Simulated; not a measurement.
# C2H5FO: one molecule under many settings, part 2 of 2

Gaussian basis; the settings change from run to run. Earlier steps stand in the parts before.

### 7 wB97/def2-TZVPD

Options: atoms shaken by 0.08 Å.

in.yaml reads:

```yaml
crystal:
  periodic: [false, false, false]
  atoms:
    - {symbol: C, position_ang: [-0.831911, -0.011115, -0.719029]}
    - {symbol: C, position_ang: [0.405761, 0.190052, 0.154255]}
    - {symbol: O, position_ang: [0.314620, -0.651323, 1.348525]}
    - {symbol: F, position_ang: [1.572757, -0.362804, -0.505464]}
    - {symbol: H, position_ang: [-0.938052, -1.255517, -0.879324]}
    - {symbol: H, position_ang: [-1.619484, 0.346244, -0.203342]}
    - {symbol: H, position_ang: [-0.714072, 0.524792, -1.659091]}
    - {symbol: H, position_ang: [0.515742, 1.332515, 0.375851]}
    - {symbol: H, position_ang: [1.111175, -0.427260, 1.894951]}
basis:
  gaussian: {orbitals: def2-TZVPD}
hamiltonian: {xc: {name: wB97}}
output: {forces: true}
```

Run with:

```sh
> dft run in.yaml --threads 2 --pin off --events-out ev --progress --plain --max-ram 4352MiB
```

Standard output, cut to the lines that bear on the results:

```text
Functional definition: wB97
  name "wB97"
  cite "Chai & Head-Gordon, J. Chem. Phys. 128, 084106 (2008) doi:10.1063/1.2834918"
  cite "Becke, J. Chem. Phys. 107, 8554 (1997) doi:10.1063/1.475007"
[...]
  # The coefficients of nought are those of the uniform gas.
[...]
      + integral(e_c_pw_opposite_spin*poly(b97_u_opposite, 1, cos1, cos2, cos3, cos4))
984 factors; their error is unknown
458 factors; integrals over basis functions are off by at most 3.6e-5 eV
[...]
mean field -6920.65775450 eV, -254.3294814875 hartree, gradient 6.9e-5 eV, S^2 0.000000; 0 other end points of the search recorded, 0 dependent functions left out
[...]
reference -6920.65774097 eV, -254.3294809903 hartree; 17, 17 occupied and 182, 182 virtual orbitals, 984 factors
Total energy: -6920.65774097 eV, -254.3294809903 hartree
Atom 0 at    -0.831911    -0.011115    -0.719029 Å, force     3.464770    -4.809667    -1.269183 eV/Å
Atom 1 at     0.405761     0.190052     0.154255 Å, force     0.430383    -1.138065     0.895709 eV/Å
Atom 2 at     0.314620    -0.651323     1.348525 Å, force     0.730934     2.255997    -0.956473 eV/Å
Atom 3 at     1.572757    -0.362804    -0.505464 Å, force    -1.231285     1.499049     0.338391 eV/Å
Atom 4 at    -0.938052    -1.255517    -0.879324 Å, force     0.154872     3.707114     0.252202 eV/Å
Atom 5 at    -1.619484     0.346244    -0.203342 Å, force    -3.051642     1.135638     1.756041 eV/Å
Atom 6 at    -0.714072     0.524792    -1.659091 Å, force     0.033138    -0.199357    -0.125533 eV/Å
Atom 7 at     0.515742     1.332515     0.375851 Å, force     0.541676    -2.100999    -0.190805 eV/Å
Atom 8 at     1.111175    -0.427260     1.894951 Å, force    -1.072845    -0.349710    -0.700349 eV/Å
Dipole moment:    -0.148040     0.398915     0.095792 e Å
```

It took 17 s on 2 threads of Intel Xeon at 2.50GHz, shared host; peak memory 0.35 GiB.

Largest force 6.062 eV/Å, dipole 2.09 D.

### 8 r2SCAN/6-31++G**

Set apart from the defaults: coordinates scaled by 1.12, density fitting with def2-universal-jkfit, D3(BJ) dispersion, high accuracy.

in.yaml reads:

```yaml
crystal:
  periodic: [false, false, false]
  atoms:
    - {symbol: C, position_ang: [-0.871560, -0.043776, -0.737653]}
    - {symbol: C, position_ang: [0.508549, 0.198734, 0.188116]}
    - {symbol: O, position_ang: [0.387829, -0.603620, 1.499071]}
    - {symbol: F, position_ang: [1.751614, -0.297963, -0.608865]}
    - {symbol: H, position_ang: [-1.023434, -1.240880, -0.930209]}
    - {symbol: H, position_ang: [-1.849774, 0.392253, -0.150313]}
    - {symbol: H, position_ang: [-0.760453, 0.527192, -1.810914]}
    - {symbol: H, position_ang: [0.724508, 1.390290, 0.404079]}
    - {symbol: H, position_ang: [1.231842, -0.374087, 2.127649]}
basis:
  gaussian: {orbitals: "6-31++G**", fitting: {mean_field: def2-universal-jkfit}}
hamiltonian: {xc: {name: r2SCAN}, dispersion: d3bj}
accuracy: high
output: {forces: true}
```

Same command.

Standard output, cut to the lines that bear on the results:

```text
Warning: the engine holds no damping parameters fitted to this dispersion correction and functional, so the run takes those fitted to r2scan beside the three-body term, which d3bj leaves out (hamiltonian.dispersion, under Limitations)
Functional definition: r2SCAN
  name "r2SCAN"
  cite "Furness, Kaplan, Ning, Perdew & Sun, J. Phys. Chem. Lett. 11, 8208 (2020) doi:10.1021/acs.jpclett.0c02405"
  cite "Furness, Kaplan, Ning, Perdew & Sun, J. Phys. Chem. Lett. 11, 9248 (2020) doi:10.1021/acs.jpclett.0c03077"
  parent r2scan
[...]
394 factors; integrals over basis functions are off by at most 3.0e-1 eV
[...]
mean field -6914.31857557 eV, -254.0965209589 hartree, gradient 1.6e-8 eV, S^2 0.000000; 0 other end points of the search recorded, 0 dependent functions left out
[...]
reference -6914.31857779 eV, -254.0965210405 hartree; 17, 17 occupied and 89, 89 virtual orbitals, 394 factors
Total energy: -6914.34940932 eV, -254.0976540782 hartree
Atom 0 at    -0.871560    -0.043776    -0.737653 Å, force     0.247011    -0.360675     0.165479 eV/Å
Atom 1 at     0.508549     0.198734     0.188116 Å, force    -0.078298    -0.049157     0.496368 eV/Å
Atom 2 at     0.387829    -0.603620     1.499071 Å, force     2.879763     2.553670    -1.344707 eV/Å
Atom 3 at     1.751614    -0.297963    -0.608865 Å, force    -2.783695     1.024439     1.788385 eV/Å
Atom 4 at    -1.023434    -1.240880    -0.930209 Å, force     0.463392     3.053225     0.536212 eV/Å
Atom 5 at    -1.849774     0.392253    -0.150313 Å, force     2.581992    -1.063522    -1.357218 eV/Å
Atom 6 at    -0.760453     0.527192    -1.810914 Å, force    -0.116701    -1.417171     2.792260 eV/Å
Atom 7 at     0.724508     1.390290     0.404079 Å, force    -0.366827    -3.158043    -0.546504 eV/Å
Atom 8 at     1.231842    -0.374087     2.127649 Å, force    -2.826636    -0.582765    -2.530275 eV/Å
Dipole moment:    -0.200633     0.370874     0.160685 e Å
```

Wall time 12 s (2 threads of Intel Xeon at 2.50GHz, shared host).

Largest force 4.077 eV/Å, dipole 2.17 D.

### 9 r2SCAN/x2c-TZVPPall

in.yaml reads:

```yaml
crystal:
  periodic: [false, false, false]
  atoms:
    - {symbol: C, position_ang: [-0.778179, -0.039085, -0.658619]}
    - {symbol: C, position_ang: [0.454061, 0.177441, 0.167961]}
    - {symbol: O, position_ang: [0.346275, -0.538946, 1.338456]}
    - {symbol: F, position_ang: [1.563941, -0.266038, -0.543630]}
    - {symbol: H, position_ang: [-0.913780, -1.107929, -0.830544]}
    - {symbol: H, position_ang: [-1.651584, 0.350226, -0.134208]}
    - {symbol: H, position_ang: [-0.678976, 0.470708, -1.616887]}
    - {symbol: H, position_ang: [0.646882, 1.241330, 0.360785]}
    - {symbol: H, position_ang: [1.099859, -0.334006, 1.899687]}
basis:
  gaussian: {orbitals: x2c-TZVPPall}
hamiltonian: {xc: {name: r2SCAN}}
```

Same command.

Standard output:

```text
Functional definition: r2SCAN
  name "r2SCAN"
  cite "Furness, Kaplan, Ning, Perdew & Sun, J. Phys. Chem. Lett. 11, 8208 (2020) doi:10.1021/acs.jpclett.0c02405"
  cite "Furness, Kaplan, Ning, Perdew & Sun, J. Phys. Chem. Lett. 11, 9248 (2020) doi:10.1021/acs.jpclett.0c03077"
  parent r2scan
  parameter k0 = 0.174
  parameter k1 = 0.065
  parameter a1 = 4.9479
  exchange = r2scan_x(k0 = k0, k1 = k1, a1 = a1)
  correlation = r2scan_c
962 factors; their error is unknown
mean field evaluation 1: about -6915.6814 eV, gradient 6.6e1 eV
mean field evaluation 2: about -6907.8114 eV, gradient 9.0e1 eV
mean field evaluation 4: about -6923.8340 eV, gradient 4.8e0 eV
mean field evaluation 8: about -6923.8775 eV, gradient 2.1e-1 eV
mean field evaluation 16: about -6923.8506 eV, gradient 1.1e-4 eV
mean field -6923.85055975 eV, -254.4468149162 hartree, gradient 5.2e-5 eV, S^2 0.000000; 0 other end points of the search recorded, 0 dependent functions left out
reference -6923.85056912 eV, -254.4468152608 hartree; 17, 17 occupied and 177, 177 virtual orbitals, 962 factors
Total energy: -6923.85056912 eV, -254.4468152608 hartree
Relativity: scalar
```

Run time: 9 s. Hardware: 2 threads of Intel Xeon at 2.50GHz, shared host.

### 10 B3LYP/cc-pVTZ-DK

This run has relativity set to scalar.

Changes to in.yaml since step 9:

```diff
@@ -13,3 +13,4 @@
 basis:
-  gaussian: {orbitals: x2c-TZVPPall}
-hamiltonian: {xc: {name: r2SCAN}}
+  gaussian: {orbitals: cc-pVTZ-DK}
+hamiltonian: {xc: {name: B3LYP}, pseudopotentials: {relativity: scalar}}
+output: {forces: true}
```

Same command.

Standard output, cut to the lines that bear on the results:

```text
Functional definition: B3LYP
  name "B3LYP"
  cite "Stephens, Devlin, Chabalowski & Frisch, J. Phys. Chem. 98, 11623 (1994) doi:10.1021/j100096a001"
  cite "Becke, Phys. Rev. A 38, 3098 (1988) doi:10.1103/PhysRevA.38.3098"
  cite "Lee, Yang & Parr, Phys. Rev. B 37, 785 (1988) doi:10.1103/PhysRevB.37.785"
  cite "Vosko, Wilk & Nusair, Can. J. Phys. 58, 1200 (1980) doi:10.1139/p80-159"
[...]
943 factors; their error is unknown
[...]
mean field -6927.12766771 eV, -254.5672464126 hartree, gradient 9.2e-6 eV, S^2 0.000000; 0 other end points of the search recorded, 0 dependent functions left out
[...]
reference -6927.12788379 eV, -254.5672543532 hartree; 17, 17 occupied and 173, 173 virtual orbitals, 943 factors
Total energy: -6927.12788379 eV, -254.5672543532 hartree
Relativity: scalar
Atom 0 at    -0.778179    -0.039085    -0.658619 Å, force    -0.194444    -0.019940    -0.126302 eV/Å
Atom 1 at     0.454061     0.177441     0.167961 Å, force    -0.098068     0.372207     0.005789 eV/Å
Atom 2 at     0.346275    -0.538946     1.338456 Å, force    -0.059947    -0.171218     0.283974 eV/Å
Atom 3 at     1.563941    -0.266038    -0.543630 Å, force     0.320659    -0.114416    -0.216843 eV/Å
Atom 4 at    -0.913780    -1.107929    -0.830544 Å, force     0.000369     0.059984     0.002019 eV/Å
Atom 5 at    -1.651584     0.350226    -0.134208 Å, force     0.029968    -0.021846    -0.039018 eV/Å
Atom 6 at    -0.678976     0.470708    -1.616887 Å, force    -0.018135    -0.031336     0.042999 eV/Å
Atom 7 at     0.646882     1.241330     0.360785 Å, force    -0.021338    -0.067376    -0.014267 eV/Å
Atom 8 at     1.099859    -0.334006     1.899687 Å, force     0.040936    -0.006059     0.061650 eV/Å
Dipole moment:    -0.080161     0.280486     0.154379 e Å
```

Run time: 8 s. Hardware: 2 threads of Intel Xeon at 2.50GHz, shared host; peak memory 0.37 GiB.

Largest force 0.404 eV/Å, dipole 1.59 D.

### 11 All runs side by side

| level | charge | multiplicity | geometry | functions | energy (eV) | time |
| --- | --- | --- | --- | --- | --- | --- |
| CCSD(T)/STO-3G | 0 | 1 | relaxed | 25 | -6797.089 | 0.98 s |
| SPW92/def2-TZVP | 0 | 1 | relaxed | 154 | -6874.631 | 4.4 s |
| B97/aug-cc-pVTZ | 0 | 1 | relaxed | 299 | -6920.138 | 63 s |
| r2SCANh/cc-pVTZ-DK | 1 | 2 | relaxed | 190 | -6911.875 | 12 s |
| r2SCAN50/6-31G | 0 | 1 | relaxed | 46 | -6912.235 | 3 s |
| wB97/def2-TZVPD | 0 | 1 | shaken | 199 | -6920.658 | 17 s |
| r2SCAN/6-31++G** | 0 | 1 | scaled | 106 | -6914.349 | 12 s |
| r2SCAN/x2c-TZVPPall | 0 | 1 | relaxed | 194 | -6923.851 | 9 s |
| B3LYP/cc-pVTZ-DK | 0 | 1 | relaxed | 190 | -6927.128 | 8 s |

### 12 What came out

This closing draws on all 2 parts.

| quantity | value |
| --- | --- |
| runs | 9 |
| quickest | CCSD(T)/STO-3G, 0.98 s |
| slowest | B97/aug-cc-pVTZ, 63 s |
| spread of total energies, same state and geometry | 130.0 eV |
| dipole, same state and geometry | 1.59 to 2.03 D |

**Reading.** Run time spans a factor of 64, from CCSD(T)/STO-3G to B97/aug-cc-pVTZ. The jobs differ in tasks and options as well as level. The totals spread over 130 eV; they can't be compared across methods or bases. At the PBE0-D4/def2-TZVP geometry and in the same state, runs without warnings or point charges leave forces up to 1.51 eV/Å (r2SCAN50/6-31G), against 6.1 eV/Å where the atoms were moved. At that geometry and state the dipole changes by 28 % between the lowest and highest value.
